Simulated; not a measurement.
# Lattice thermal conductivity in thin layers

Screening note. A high bulk conductivity rests on phonons with long mean free paths, and thin layers cut exactly those.

The reference row is Si. Boundaries 100 nm apart add a scattering rate |v|/L to each mode. Flux 5 GW/m² across the layer.

**Data**

Where the numbers come from: bulk κ: r²SCAN, phonon Boltzmann equation with three-phonon and isotope scattering, 300 K, full solution, mean over directions; bulk κ by relaxation time, film κ, the median mean free path: r²SCAN, phonon Boltzmann equation with three-phonon and isotope scattering, 300 K, relaxation-time approximation.

Model: share kept = film value/bulk value, both by relaxation time; drop = flux × thickness/κ; relative value = κ_film/κ_film,ref.

```tsv
crystal	bulk κ (W/(m·K))	bulk κ, relaxation time (W/(m·K))	κ at 100 nm (W/(m·K))	median mean free path (nm)	measured κ near 300 K (W/(m·K))	share kept (%)	temperature drop (K)	film κ (relative)
AlAs (zinc blende)	120	120	30	400	98	25	17	0.63
InP (zinc blende)	98	95	19	660	–	20	26	0.40
GaSb (zinc blende)	41	40	12	380	–	30	42	0.25
Si (diamond type), reference	150	150	48	220	–	32	10	1.00
AlP (zinc blende)	110	100	39	150	90	39	13	0.81
BAs (zinc blende)	3100	1800	110	1900	–	6	4.5	2.3
GaAs (zinc blende)	48	45	18	150	–	40	28	0.38
AlSb (zinc blende)	120	110	27	340	56	25	19	0.56
```

Runs started from generated or typed cells of the structure named: AlAs; InP; GaSb; Si; AlP; BAs; GaAs; AlSb. Spin–orbit coupling is left out unless named.

**Worked example**

For AlAs, step by step:

share kept: 100 × 30/120 = 25 %; temperature drop: 5 GW/m² × 100 nm/30 = 17 K; relative film κ: 30/48 = 0.63.

**Result**

By relative film κ (highest first): BAs (2.3 ± 0.41), Si (1.00 ± 0.18) ≈ AlP (0.81 ± 0.15) ≈ AlAs (0.63 ± 0.11) ≈ AlSb (0.56 ± 0.10), InP (0.40 ± 0.072) ≈ GaAs (0.38 ± 0.068), GaSb (0.25 ± 0.045). The ± follows from allowances picked for this note (film κ 15 %, 10 % for the model), carried to first order and added in quadrature, each row's own inputs moving alone; ≈ joins neighbours closer than their two ± added in quadrature. At the edge of that rule, so that a last digit could turn the call: AlAs and AlP. 1 of the 7 others clearly beat the reference on this figure.

Share kept falls with the median mean free path in these rows (rank correlation −0.95 over 8 rows). The usual reason: the longer the paths that carry the heat, the more a boundary removes. The usual expectation is that bulk κ rises with the median mean free path (κ is heat capacity times speed times path, and the path varies most). These rows show that weakly (rank correlation 0.31 over 8 rows).

Bulk κ, computed minus measured: AlAs +22 %, AlP +22 %, AlSb +114 %.

**Caveats**

Four-phonon, defect and interface scattering are left out. For BAs four-phonon scattering is strong even at room temperature, so its bulk κ and mean free path here are far too high and its share kept too low. Supercells and meshes follow a common rule, not a convergence test for each crystal. Each row is the phase named, which need not be the stable one under ambient conditions. The rows are a sample and no shortlist: familiar crystals first, some related and some not, whatever their agreement with measurement; tables with many equal figures were not kept. As a rule kept out of such tables: 4f compounds, open-shell compounds run without a Hubbard term, cells found unstable in the tests at hand, cells close to a higher symmetry, and runs set to a pressure or over 12 % in volume from the crystal's fullest run. A dash marks a value that is not given here.

A measured value of the kinds listed is shown where the reference table holds a checked lead value of that kind for the structure, not marked there as doubtful, approximate or recalled, whatever its agreement with ours; values from the Materials Project, the COD, web pages and sources after 2024 are not used, and direct gaps only where our runs find the gap direct. Measured values: AlAs κ (lattice; room temperature; 300 K), AlP κ (lattice; room temperature; 300 K), AlSb κ (lattice; room temperature; 300 K), as given in Toher et al. 2017, arXiv:1611.05714. Differences from them hold thermal and zero-point effects unless the basis says static lattice.
